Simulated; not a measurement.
# The boron atom (doublet): density functionals in def2-SVPD

Aim: run the boron atom (doublet) with a set of functionals in one basis and compare levels, spin and time.

The runs use an electronic-structure code, Gaussian basis; def2-SVPD, all electrons in the functionals, frozen cores in the correlation of double hybrids and RPA.

The runs, in order: SPW92, PBE, BLYP, revPBE, r2SCAN, B97M-V, PBE0, B3LYP, r2SCANh, r2SCAN0, BHLYP, CAM-B3LYP, wB97X-V, wB97M-V, HSE06, B2PLYP, PBE-QIDH, RPA-PBE.

### Step 1. The atom

A free atom, in its lowest state of this spin that the program finds.

1 atom, charge 0, spin multiplicity 2.

No dispersion term is added; B97M-V, wB97X-V, wB97M-V hold VV10 nonlocal correlation. B3LYP takes the VWN-RPA correlation. HSE06 is the plane-wave form.

### Step 2. SPW92 (unrestricted)

in.yaml reads:

```yaml
crystal:
  periodic: [false, false, false]
  atoms:
    - {symbol: B, position_ang: [0.000000, 0.000000, 0.000000]}
basis:
  gaussian: {orbitals: def2-SVPD}
magnetization: {spin_polarized: true, initial_magnetization: 1}
hamiltonian: {xc: {name: SPW92}}
```

The run is started by

```sh
$ dft run in.yaml --threads 1 --pin off --events-out ev --progress --plain --max-ram 2393MiB
```

Standard output:

```text
Functional definition: SPW92
  name "SPW92"
  cite "Dirac, Proc. Camb. Phil. Soc. 26, 376 (1930) doi:10.1017/S0305004100016108"
  cite "Slater, Phys. Rev. 81, 385 (1951) doi:10.1103/PhysRev.81.385"
  cite "Perdew & Wang, Phys. Rev. B 45, 13244 (1992) doi:10.1103/PhysRevB.45.13244"
  exchange = slater_x
  correlation = pw_c
139 factors; their error is unknown
mean field evaluation 1: about -661.8409 eV, gradient 2.3e0 eV
mean field evaluation 2: about -661.8862 eV, gradient 9.0e-1 eV
mean field evaluation 4: about -661.8959 eV, gradient 1.9e-3 eV
mean field evaluation 8: about -661.8905 eV, gradient 7.7e-5 eV
mean field evaluation 16: about -661.8905 eV, gradient 4.6e-5 eV
mean field -661.89050566 eV, -24.3240274375 hartree, gradient 1.6e-6 eV, S^2 0.751662; 2 other end points of the search recorded, 0 dependent functions left out
reference -661.89052928 eV, -24.3240283057 hartree; 3, 2 occupied and 17, 18 virtual orbitals, 139 factors
Total energy: -661.89052928 eV, -24.3240283057 hartree
```

It took 0.18 s on 1 thread of Intel Xeon Platinum 8259CL at 2.50GHz, shared host.

From the report: ⟨S²⟩ of the determinant 0.752 (pure doublet: 0.75).

### Step 3. PBE (unrestricted)

Edit in.yaml of step 2 so:

```diff
@@ -7,2 +7,3 @@
 magnetization: {spin_polarized: true, initial_magnetization: 1}
-hamiltonian: {xc: {name: SPW92}}
+hamiltonian: {xc: {name: PBE}}
+output: {orbitals: {seedname: orbitals}}
```

The command is unchanged.

Standard output:

```text
Functional definition: PBE
  name "PBE"
  cite "Perdew, Burke & Ernzerhof, Phys. Rev. Lett. 77, 3865 (1996) doi:10.1103/PhysRevLett.77.3865"
  parent pbe
  parameter kappa = 0.804
  parameter beta = 0.06672455060314922
  exchange = pbe_x(kappa = kappa, mu = beta*pi^2/3)
  correlation = pbe_c(beta = beta)
139 factors; their error is unknown
mean field evaluation 1: about -668.8443 eV, gradient 2.8e0 eV
mean field evaluation 2: about -668.9106 eV, gradient 9.2e-1 eV
mean field evaluation 4: about -668.9208 eV, gradient 2.2e-3 eV
mean field evaluation 8: about -668.9155 eV, gradient 9.0e-5 eV
mean field evaluation 16: about -668.9155 eV, gradient 1.1e-4 eV
mean field evaluation 32: about -668.9155 eV, gradient 3.9e-6 eV
mean field -668.91548532 eV, -24.5821906785 hartree, gradient 1.3e-6 eV, S^2 0.752994; 2 other end points of the search recorded, 0 dependent functions left out
reference -668.91551228 eV, -24.5821916690 hartree; 3, 2 occupied and 17, 18 virtual orbitals, 139 factors
Total energy: -668.91551228 eV, -24.5821916690 hartree
```

Run time: 0.36 s. Hardware: 1 thread of Intel Xeon Platinum 8259CL at 2.50GHz, shared host.

From the report: ⟨S²⟩ of the determinant 0.753 (pure doublet: 0.75).

### Step 4. BLYP (unrestricted)

Edit in.yaml of step 3 so:

```diff
@@ -7,3 +7,2 @@
 magnetization: {spin_polarized: true, initial_magnetization: 1}
-hamiltonian: {xc: {name: PBE}}
-output: {orbitals: {seedname: orbitals}}
+hamiltonian: {xc: {name: BLYP}}
```

Launched as before.

Standard output:

```text
Functional definition: BLYP
  name "BLYP"
  cite "Becke, Phys. Rev. A 38, 3098 (1988) doi:10.1103/PhysRevA.38.3098"
  cite "Lee, Yang & Parr, Phys. Rev. B 37, 785 (1988) doi:10.1103/PhysRevB.37.785"
  parameter beta = 0.0042
  parameter a = 0.04918
  parameter b = 0.132
  parameter c = 0.2533
  parameter d = 0.349
  exchange = b88_x(beta = beta)
  correlation = lyp_c(a = a, b = b, c = c, d = d)
139 factors; their error is unknown
mean field evaluation 1: about -669.9508 eV, gradient 2.8e0 eV
mean field evaluation 2: about -670.0158 eV, gradient 1.1e0 eV
mean field evaluation 4: about -670.0306 eV, gradient 1.0e-3 eV
mean field evaluation 8: about -670.0250 eV, gradient 8.3e-5 eV
mean field evaluation 16: about -670.0250 eV, gradient 5.7e-5 eV
mean field evaluation 32: about -670.0250 eV, gradient 7.6e-6 eV
mean field -670.02501540 eV, -24.6229651568 hartree, gradient 4.7e-6 eV, S^2 0.752819; 7 other end points of the search recorded, 0 dependent functions left out
reference -670.02523796 eV, -24.6229733355 hartree; 3, 2 occupied and 17, 18 virtual orbitals, 139 factors
Total energy: -670.02523796 eV, -24.6229733355 hartree
```

Run time: 0.6 s. Hardware: 1 thread of Intel Xeon Platinum 8259CL at 2.50GHz, shared host.

From the report: ⟨S²⟩ of the determinant 0.753 (pure doublet: 0.75).

### Step 5. revPBE (unrestricted)

Edit in.yaml of step 4 so:

```diff
@@ -7,2 +7,2 @@
 magnetization: {spin_polarized: true, initial_magnetization: 1}
-hamiltonian: {xc: {name: BLYP}}
+hamiltonian: {xc: {name: revPBE}}
```

Same command.

Standard output:

```text
Functional definition: revPBE
  name "revPBE"
  cite "Zhang & Yang, Phys. Rev. Lett. 80, 890 (1998) doi:10.1103/PhysRevLett.80.890"
  cite "Perdew, Burke & Ernzerhof, Phys. Rev. Lett. 77, 3865 (1996) doi:10.1103/PhysRevLett.77.3865"
  parameter kappa = 1.245
  parameter beta = 0.06672455060314922
  exchange = pbe_x(kappa = kappa, mu = beta*pi^2/3)
  correlation = pbe_c(beta = beta)
139 factors; their error is unknown
mean field evaluation 1: about -670.0101 eV, gradient 2.7e0 eV
mean field evaluation 2: about -670.0760 eV, gradient 8.6e-1 eV
mean field evaluation 4: about -670.0850 eV, gradient 2.3e-3 eV
mean field evaluation 8: about -670.0797 eV, gradient 9.7e-5 eV
mean field evaluation 16: about -670.0797 eV, gradient 1.0e-4 eV
mean field evaluation 32: about -670.0797 eV, gradient 1.5e-6 eV
mean field -670.07967815 eV, -24.6249739759 hartree, gradient 1.5e-6 eV, S^2 0.753274; 2 other end points of the search recorded, 0 dependent functions left out
reference -670.07971195 eV, -24.6249752178 hartree; 3, 2 occupied and 17, 18 virtual orbitals, 139 factors
Total energy: -670.07971195 eV, -24.6249752178 hartree
```

Run time: 0.36 s. Hardware: 1 thread of Intel Xeon Platinum 8259CL at 2.50GHz, shared host.

From the report: ⟨S²⟩ of the determinant 0.753 (pure doublet: 0.75).

### Step 6. r2SCAN (unrestricted)

Edit in.yaml of step 5 so:

```diff
@@ -7,2 +7,2 @@
 magnetization: {spin_polarized: true, initial_magnetization: 1}
-hamiltonian: {xc: {name: revPBE}}
+hamiltonian: {xc: {name: r2SCAN}}
```

The command is unchanged.

Standard output:

```text
Functional definition: r2SCAN
  name "r2SCAN"
  cite "Furness, Kaplan, Ning, Perdew & Sun, J. Phys. Chem. Lett. 11, 8208 (2020) doi:10.1021/acs.jpclett.0c02405"
  cite "Furness, Kaplan, Ning, Perdew & Sun, J. Phys. Chem. Lett. 11, 9248 (2020) doi:10.1021/acs.jpclett.0c03077"
  parent r2scan
  parameter k0 = 0.174
  parameter k1 = 0.065
  parameter a1 = 4.9479
  exchange = r2scan_x(k0 = k0, k1 = k1, a1 = a1)
  correlation = r2scan_c
139 factors; their error is unknown
mean field evaluation 1: about -669.5357 eV, gradient 2.9e0 eV
mean field evaluation 2: about -669.6118 eV, gradient 6.0e-1 eV
mean field evaluation 4: about -669.6158 eV, gradient 8.8e-3 eV
mean field evaluation 8: about -669.6093 eV, gradient 1.2e-3 eV
mean field evaluation 16: about -669.6093 eV, gradient 1.3e-5 eV
mean field evaluation 32: about -669.6093 eV, gradient 1.3e-5 eV
mean field -669.60931398 eV, -24.6076884114 hartree, gradient 4.6e-5 eV, S^2 0.757053; 4 other end points of the search recorded, 0 dependent functions left out
reference -669.60932242 eV, -24.6076887214 hartree; 3, 2 occupied and 17, 18 virtual orbitals, 139 factors
Total energy: -669.60932242 eV, -24.6076887214 hartree
```

It took 1.2 s on 1 thread of Intel Xeon Platinum 8259CL at 2.50GHz, shared host.

From the report: ⟨S²⟩ of the determinant 0.757 (pure doublet: 0.75).

### Step 7. B97M-V (unrestricted)

Edit in.yaml of step 6 so:

```diff
@@ -7,2 +7,2 @@
 magnetization: {spin_polarized: true, initial_magnetization: 1}
-hamiltonian: {xc: {name: r2SCAN}}
+hamiltonian: {xc: {name: B97M-V}}
```

Launched as before.

Standard output:

```text
Functional definition: B97M-V
  name "B97M-V"
  cite "Mardirossian & Head-Gordon, J. Chem. Phys. 142, 074111 (2015) doi:10.1063/1.4907719"
  cite "Becke, J. Chem. Phys. 107, 8554 (1997) doi:10.1063/1.475007"
  cite "Vydrov & Van Voorhis, J. Chem. Phys. 133, 244103 (2010) doi:10.1063/1.3521275"
  # Of w^i u^j: cxij and so on, Table III.
  parameter cx00 = 1.000
  parameter cx01 = 1.308
  parameter cx02 = 1.901
  parameter cx10 = 0.416
  parameter cx11 = 3.070
  parameter css00 = 1.000
  parameter css02 = -1.855
  parameter css10 = -5.668
  parameter css32 = -20.497
  parameter css42 = -20.364
  parameter cos00 = 1.000
  parameter cos01 = 1.573
  parameter cos03 = -6.298
  parameter cos10 = 2.535
  parameter cos32 = -6.427
  parameter b = 6.0
  parameter c = 0.01
  gx(w, u) = cx00 + cx01*u + cx02*u^2 + (cx10 + cx11*u)*w
  gss(w, u) = css00 + css02*u^2 + css10*w + (css32*w^3 + css42*w^4)*u^2
  gos(w, u) = cos00 + cos01*u + cos03*u^3 + cos10*w + cos32*w^3*u^2
  exchange = spin_sum(e_x_unif_s*gx(b97_w, b97_u_x))
  correlation = spin_sum(e_c_pw_mod_same_spin*gss(b97_w, b97_u_same))
      + integral(e_c_pw_mod_opposite_spin*gos(b97_w_opposite, b97_u_opposite)) + vv10(b, c)
139 factors; their error is unknown
mean field evaluation 1: about -670.3523 eV, gradient 2.0e0 eV
mean field evaluation 2: about -670.3906 eV, gradient 4.6e-1 eV
mean field evaluation 4: about -670.3935 eV, gradient 4.8e-3 eV
mean field evaluation 8: about -670.3877 eV, gradient 1.3e-4 eV
mean field evaluation 16: about -670.3877 eV, gradient 2.4e-5 eV
mean field evaluation 32: about -670.3877 eV, gradient 4.1e-2 eV
mean field -670.38768536 eV, -24.6362930321 hartree, gradient 6.5e-6 eV, S^2 0.752000; 3 other end points of the search recorded, 0 dependent functions left out
reference -670.38772204 eV, -24.6362943798 hartree; 3, 2 occupied and 17, 18 virtual orbitals, 139 factors
Total energy: -670.38772204 eV, -24.6362943798 hartree
```

It took 1.5 s on 1 thread of Intel Xeon Platinum 8259CL at 2.50GHz, shared host.

From the report: ⟨S²⟩ of the determinant 0.752 (pure doublet: 0.75).

### Step 8. PBE0 (unrestricted)

Edit in.yaml of step 7 so:

```diff
@@ -7,2 +7,3 @@
 magnetization: {spin_polarized: true, initial_magnetization: 1}
-hamiltonian: {xc: {name: B97M-V}}
+hamiltonian: {xc: {name: PBE0}}
+output: {orbitals: {seedname: orbitals}}
```

Same command.

Standard output:

```text
Functional definition: PBE0
  name "PBE0"
  cite "Adamo & Barone, J. Chem. Phys. 110, 6158 (1999) doi:10.1063/1.478522"
  cite "Perdew, Burke & Ernzerhof, Phys. Rev. Lett. 77, 3865 (1996) doi:10.1103/PhysRevLett.77.3865"
  parent pbe
  parameter a = 0.25
  parameter kappa = 0.804
  parameter beta = 0.06672455060314922
  exchange = (1 - a)*pbe_x(kappa = kappa, mu = beta*pi^2/3) + a*exact_x
  correlation = pbe_c(beta = beta)
139 factors; their error is unknown
mean field evaluation 1: about -669.0672 eV, gradient 2.4e0 eV
mean field evaluation 2: about -669.1254 eV, gradient 5.0e-1 eV
mean field evaluation 4: about -669.1251 eV, gradient 8.1e-2 eV
mean field evaluation 8: about -669.1252 eV, gradient 2.6e-5 eV
mean field -669.12517151 eV, -24.5898965037 hartree, gradient 2.6e-5 eV, S^2 0.753850; 0 other end points of the search recorded, 0 dependent functions left out
reference -669.12519014 eV, -24.5898971882 hartree; 3, 2 occupied and 17, 18 virtual orbitals, 139 factors
Total energy: -669.12519014 eV, -24.5898971882 hartree
```

Wall time 0.21 s (1 thread of Intel Xeon Platinum 8259CL at 2.50GHz, shared host).

From the report: ⟨S²⟩ of the determinant 0.754 (pure doublet: 0.75).

### Step 9. B3LYP (unrestricted)

Edit in.yaml of step 8 so:

```diff
@@ -7,3 +7,2 @@
 magnetization: {spin_polarized: true, initial_magnetization: 1}
-hamiltonian: {xc: {name: PBE0}}
-output: {orbitals: {seedname: orbitals}}
+hamiltonian: {xc: {name: B3LYP}}
```

Launched as before.

Standard output:

```text
Functional definition: B3LYP
  name "B3LYP"
  cite "Stephens, Devlin, Chabalowski & Frisch, J. Phys. Chem. 98, 11623 (1994) doi:10.1021/j100096a001"
  cite "Becke, Phys. Rev. A 38, 3098 (1988) doi:10.1103/PhysRevA.38.3098"
  cite "Lee, Yang & Parr, Phys. Rev. B 37, 785 (1988) doi:10.1103/PhysRevB.37.785"
  cite "Vosko, Wilk & Nusair, Can. J. Phys. 58, 1200 (1980) doi:10.1139/p80-159"
  parameter a0 = 0.2
  parameter ax = 0.72
  parameter ac = 0.81
  exchange = (1 - a0 - ax)*slater_x + ax*b88_x + a0*exact_x
  correlation = (1 - ac)*vwn_rpa_c + ac*lyp_c
139 factors; their error is unknown
mean field evaluation 1: about -670.3061 eV, gradient 2.4e0 eV
mean field evaluation 2: about -670.3604 eV, gradient 4.8e-1 eV
mean field evaluation 4: about -670.3632 eV, gradient 3.7e-3 eV
mean field evaluation 8: about -670.3595 eV, gradient 1.1e-4 eV
mean field -670.35954959 eV, -24.6352590616 hartree, gradient 4.3e-6 eV, S^2 0.753286; 0 other end points of the search recorded, 0 dependent functions left out
reference -670.35971050 eV, -24.6352649747 hartree; 3, 2 occupied and 17, 18 virtual orbitals, 139 factors
Total energy: -670.35971050 eV, -24.6352649747 hartree
```

Wall time 0.27 s (1 thread of Intel Xeon Platinum 8259CL at 2.50GHz, shared host).

From the report: ⟨S²⟩ of the determinant 0.753 (pure doublet: 0.75).

### Step 10. r2SCANh (unrestricted)

Edit in.yaml of step 9 so:

```diff
@@ -7,2 +7,2 @@
 magnetization: {spin_polarized: true, initial_magnetization: 1}
-hamiltonian: {xc: {name: B3LYP}}
+hamiltonian: {xc: {name: r2SCANh}}
```

The command is unchanged.

Standard output:

```text
Functional definition: r2SCANh
  name "r2SCANh"
  cite "Bursch, Neugebauer, Ehlert & Grimme, J. Chem. Phys. 156, 134105 (2022) doi:10.1063/5.0086040"
  cite "Furness, Kaplan, Ning, Perdew & Sun, J. Phys. Chem. Lett. 11, 8208 (2020) doi:10.1021/acs.jpclett.0c02405"
  cite "Furness, Kaplan, Ning, Perdew & Sun, J. Phys. Chem. Lett. 11, 9248 (2020) doi:10.1021/acs.jpclett.0c03077"
  parent r2scan
  parameter a = 0.1
  parameter k0 = 0.174
  parameter k1 = 0.065
  parameter a1 = 4.9479
  exchange = (1 - a)*r2scan_x(k0 = k0, k1 = k1, a1 = a1) + a*exact_x
  correlation = r2scan_c
139 factors; their error is unknown
mean field evaluation 1: about -669.5526 eV, gradient 2.9e0 eV
mean field evaluation 2: about -669.6300 eV, gradient 6.1e-1 eV
mean field evaluation 4: about -669.6285 eV, gradient 9.8e-2 eV
mean field evaluation 8: about -669.6286 eV, gradient 1.5e-4 eV
mean field evaluation 16: about -668.0621 eV, gradient 6.0e0 eV
mean field -669.62859391 eV, -24.6083969358 hartree, gradient 2.2e-5 eV, S^2 0.757109; 2 other end points of the search recorded, 0 dependent functions left out
reference -669.62860160 eV, -24.6083972182 hartree; 3, 2 occupied and 17, 18 virtual orbitals, 139 factors
Total energy: -669.62860160 eV, -24.6083972182 hartree
```

It took 0.84 s on 1 thread of Intel Xeon Platinum 8259CL at 2.50GHz, shared host.

From the report: ⟨S²⟩ of the determinant 0.757 (pure doublet: 0.75).

### Step 11. r2SCAN0 (unrestricted)

Edit in.yaml of step 10 so:

```diff
@@ -7,2 +7,2 @@
 magnetization: {spin_polarized: true, initial_magnetization: 1}
-hamiltonian: {xc: {name: r2SCANh}}
+hamiltonian: {xc: {name: r2SCAN0}}
```

Same command.

Standard output:

```text
Functional definition: r2SCAN0
  name "r2SCAN0"
  cite "Bursch, Neugebauer, Ehlert & Grimme, J. Chem. Phys. 156, 134105 (2022) doi:10.1063/5.0086040"
  cite "Furness, Kaplan, Ning, Perdew & Sun, J. Phys. Chem. Lett. 11, 8208 (2020) doi:10.1021/acs.jpclett.0c02405"
  cite "Furness, Kaplan, Ning, Perdew & Sun, J. Phys. Chem. Lett. 11, 9248 (2020) doi:10.1021/acs.jpclett.0c03077"
  parent r2scan
  parameter a = 0.25
  parameter k0 = 0.174
  parameter k1 = 0.065
  parameter a1 = 4.9479
  exchange = (1 - a)*r2scan_x(k0 = k0, k1 = k1, a1 = a1) + a*exact_x
  correlation = r2scan_c
139 factors; their error is unknown
mean field evaluation 1: about -669.5684 eV, gradient 2.9e0 eV
mean field evaluation 2: about -669.6561 eV, gradient 7.1e-1 eV
mean field evaluation 4: about -669.6579 eV, gradient 3.8e-2 eV
mean field evaluation 8: about -669.6579 eV, gradient 2.2e-4 eV
mean field evaluation 16: about -668.0668 eV, gradient 6.0e0 eV
mean field -669.65789706 eV, -24.6094738067 hartree, gradient 4.1e-5 eV, S^2 0.757195; 1 other end points of the search recorded, 0 dependent functions left out
reference -669.65790364 eV, -24.6094740484 hartree; 3, 2 occupied and 17, 18 virtual orbitals, 139 factors
Total energy: -669.65790364 eV, -24.6094740484 hartree
```

Wall time 0.78 s (1 thread of Intel Xeon Platinum 8259CL at 2.50GHz, shared host).

From the report: ⟨S²⟩ of the determinant 0.757 (pure doublet: 0.75).

### Step 12. BHLYP (unrestricted)

Edit in.yaml of step 11 so:

```diff
@@ -7,2 +7,2 @@
 magnetization: {spin_polarized: true, initial_magnetization: 1}
-hamiltonian: {xc: {name: r2SCAN0}}
+hamiltonian: {xc: {name: BHLYP}}
```

Same command.

Standard output:

```text
Functional definition: BHLYP
  name "BHLYP"
  cite "Becke, J. Chem. Phys. 98, 1372 (1993) doi:10.1063/1.464304"
  cite "Becke, Phys. Rev. A 38, 3098 (1988) doi:10.1103/PhysRevA.38.3098"
  cite "Lee, Yang & Parr, Phys. Rev. B 37, 785 (1988) doi:10.1103/PhysRevB.37.785"
  parameter a = 0.5
  exchange = (1 - a)*b88_x + a*exact_x
  correlation = lyp_c
165 factors; their error is unknown
mean field evaluation 1: about -669.9600 eV, gradient 2.8e0 eV
mean field evaluation 2: about -670.0562 eV, gradient 7.7e-1 eV
mean field evaluation 4: about -670.0638 eV, gradient 5.7e-2 eV
mean field evaluation 8: about -670.0639 eV, gradient 1.3e-4 eV
mean field -670.06388393 eV, -24.6243935489 hartree, gradient 8.8e-6 eV, S^2 0.754509; 0 other end points of the search recorded, 0 dependent functions left out
reference -670.06398885 eV, -24.6243974045 hartree; 3, 2 occupied and 17, 18 virtual orbitals, 165 factors
Total energy: -670.06398885 eV, -24.6243974045 hartree
```

It took 0.21 s on 1 thread of Intel Xeon Platinum 8259CL at 2.50GHz, shared host.

From the report: ⟨S²⟩ of the determinant 0.755 (pure doublet: 0.75).

### Step 13. CAM-B3LYP (unrestricted)

Edit in.yaml of step 12 so:

```diff
@@ -7,2 +7,2 @@
 magnetization: {spin_polarized: true, initial_magnetization: 1}
-hamiltonian: {xc: {name: BHLYP}}
+hamiltonian: {xc: {name: CAM-B3LYP}}
```

The command is unchanged.

Standard output:

```text
Functional definition: CAM-B3LYP
  name "CAM-B3LYP"
  cite "Yanai, Tew & Handy, Chem. Phys. Lett. 393, 51 (2004) doi:10.1016/j.cplett.2004.06.011"
  cite "Iikura, Tsuneda, Yanai & Hirao, J. Chem. Phys. 115, 3540 (2001) doi:10.1063/1.1383587"
  cite "Becke, Phys. Rev. A 38, 3098 (1988) doi:10.1103/PhysRevA.38.3098"
  cite "Lee, Yang & Parr, Phys. Rev. B 37, 785 (1988) doi:10.1103/PhysRevB.37.785"
  cite "Vosko, Wilk & Nusair, Can. J. Phys. 58, 1200 (1980) doi:10.1139/p80-159"
  parameter alpha = 0.19
  parameter beta = 0.46
  parameter omega = 0.33/bohr
  parameter ac = 0.81
  # Exact exchange under (alpha + beta erf(omega r))/r, Becke's under what is left of 1/r.
  exchange = (1 - alpha - beta)*b88_x + beta*b88_x_sr(omega) + alpha*exact_x + beta*exact_x_lr(omega)
  correlation = (1 - ac)*vwn5_c + ac*lyp_c
139 factors; their error is unknown
52 factors; integrals over basis functions are off by at most 8.5e-5 eV
mean field evaluation 1: about -669.6593 eV, gradient 2.4e0 eV
mean field evaluation 2: about -669.7247 eV, gradient 6.4e-1 eV
mean field evaluation 4: about -669.7270 eV, gradient 4.5e-2 eV
mean field evaluation 8: about -669.7270 eV, gradient 1.2e-4 eV
mean field -669.72703938 eV, -24.6120147399 hartree, gradient 1.2e-5 eV, S^2 0.753469; 0 other end points of the search recorded, 0 dependent functions left out
reference -669.72711766 eV, -24.6120176165 hartree; 3, 2 occupied and 17, 18 virtual orbitals, 139 factors
Total energy: -669.72711766 eV, -24.6120176165 hartree
```

Run time: 0.3 s. Hardware: 1 thread of Intel Xeon Platinum 8259CL at 2.50GHz, shared host.

From the report: ⟨S²⟩ of the determinant 0.753 (pure doublet: 0.75).

### Step 14. wB97X-V (unrestricted)

Edit in.yaml of step 13 so:

```diff
@@ -7,2 +7,2 @@
 magnetization: {spin_polarized: true, initial_magnetization: 1}
-hamiltonian: {xc: {name: CAM-B3LYP}}
+hamiltonian: {xc: {name: wB97X-V}}
```

Same command.

Standard output:

```text
Functional definition: wB97X-V
  name "wB97X-V"
  cite "Mardirossian & Head-Gordon, Phys. Chem. Chem. Phys. 16, 9904 (2014) doi:10.1039/C3CP54374A"
  cite "Becke, J. Chem. Phys. 107, 8554 (1997) doi:10.1063/1.475007"
  cite "Vydrov & Van Voorhis, J. Chem. Phys. 133, 244103 (2010) doi:10.1063/1.3521275"
  parameter omega = 0.3/bohr
  parameter cx = 0.167
  parameter cx1 = 0.603
  parameter cx2 = 1.194
  parameter css0 = 0.556
  parameter css1 = -0.257
  parameter cos0 = 1.219
  parameter cos1 = -1.850
  parameter b = 6.0
  parameter c = 0.01
  exchange = spin_sum(e_x_unif_sr(omega)*poly(b97_u_x, 1 - cx, cx1, cx2)) + cx*exact_x_sr(omega) + exact_x_lr(omega)
  correlation = spin_sum(e_c_pw_same_spin*poly(b97_u_same, css0, css1))
      + integral(e_c_pw_opposite_spin*poly(b97_u_opposite, cos0, cos1)) + vv10(b, c)
139 factors; their error is unknown
47 factors; integrals over basis functions are off by at most 1.3e-4 eV
mean field evaluation 1: about -670.0083 eV, gradient 2.5e0 eV
mean field evaluation 2: about -670.0845 eV, gradient 8.0e-1 eV
mean field evaluation 4: about -670.0904 eV, gradient 8.7e-2 eV
mean field evaluation 8: about -670.0905 eV, gradient 4.2e-4 eV
mean field -670.09052248 eV, -24.6253724975 hartree, gradient 4.9e-6 eV, S^2 0.753071; 0 other end points of the search recorded, 0 dependent functions left out
reference -670.09052190 eV, -24.6253724762 hartree; 3, 2 occupied and 17, 18 virtual orbitals, 139 factors
Total energy: -670.09052190 eV, -24.6253724762 hartree
```

Wall time 0.66 s (1 thread of Intel Xeon Platinum 8259CL at 2.50GHz, shared host).

From the report: ⟨S²⟩ of the determinant 0.753 (pure doublet: 0.75).

(Part 1 of 2 ends here.)
